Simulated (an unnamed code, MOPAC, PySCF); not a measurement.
Spectroscopic constants of BH, closed-shell singlet (the spin of the measured ground state).

Seven points along R, fitted to fifth degree in 1/R; most abundant isotopes. In def2 and cc sets the state is the lowest found near the PBE0 minimum, followed along R. The singlet is held restricted. HF and MP2 rows in def2 and cc sets belong to the determinant that coupled cluster picked by its CCSD energy.

Correlated levels freeze the cores. CBS(a, b) extrapolates the correlation energy as X⁻³ and adds the Hartree–Fock energy of set b. Rows in 6-31G* carry no dispersion term and start afresh at each structure (6-31G* with six Cartesian d functions). The state that PM6 reach isn't checked.

The values were computed with the unnamed code; MOPAC for PM6 (differences of heats of formation); PySCF for 6-31G* rows. Values without a source in brackets are computed.

D_e counts from each atom's lowest state at the same level, without counterpoise or zero-point energy.

```tsv
level	r_e (Å)	ω_e (cm⁻¹)	ω_e x_e (cm⁻¹)	D_e (eV)	dipole (D)
PM6	1.201	?	31	-	-
HF/def2-QZVPP	1.220	2488	43	-	-
BP86/6-31G*	1.265	2220	46	-	1.19
BHLYP/def2-TZVPP	1.221	2444	46	3.57	1.69
SCS-MP2/def2-QZVPP	1.225	2431	46	-	-
CCSD/aug-cc-pVTZ	1.234	2359	49	3.60	-
CCSD(T)/aug-cc-pVQZ	1.233	2358	49	3.66	-
CCSD(T)/CBS(aug-cc-pVQZ, aug-cc-pV5Z)	?	?	49	3.67	-
```

### Question
Some entries are withheld; supply them.

### Answer

- CCSD(T)/CBS(aug-cc-pVQZ, aug-cc-pV5Z), r_e (Å): 1.232
- CCSD(T)/CBS(aug-cc-pVQZ, aug-cc-pV5Z), ω_e (cm⁻¹): 2361
- PM6, ω_e (cm⁻¹): 2801

Measured for the ground state: r_e 1.2324 Å [Huber and Herzberg (1979), NIST Chemistry WebBook]. ω_e 2366.7 cm-1, ω_e x_e 49.34 cm-1, B_e 12.026 cm-1, α_e 0.42157 cm-1 [Irikura, J. Phys. Chem. Ref. Data 36, 389 (2007)]. D_0 3.539 ± 0.026 eV (a handbook's tabulated 298 K bond energy less 3RT/2; such tables hold older values) [Luo, bond dissociation energies, CRC Handbook]. dipole 1.27 D [compilation of Liu, Meijer and Pérez-Ríos].

Doubts at one or more of the structures used: a restricted determinant that unrestricted orbitals would lower (HF/def2-QZVPP, SCS-MP2/def2-QZVPP, CCSD/aug-cc-pVTZ, CCSD(T)/aug-cc-pVQZ, CCSD(T)/CBS(aug-cc-pVQZ, aug-cc-pV5Z)).
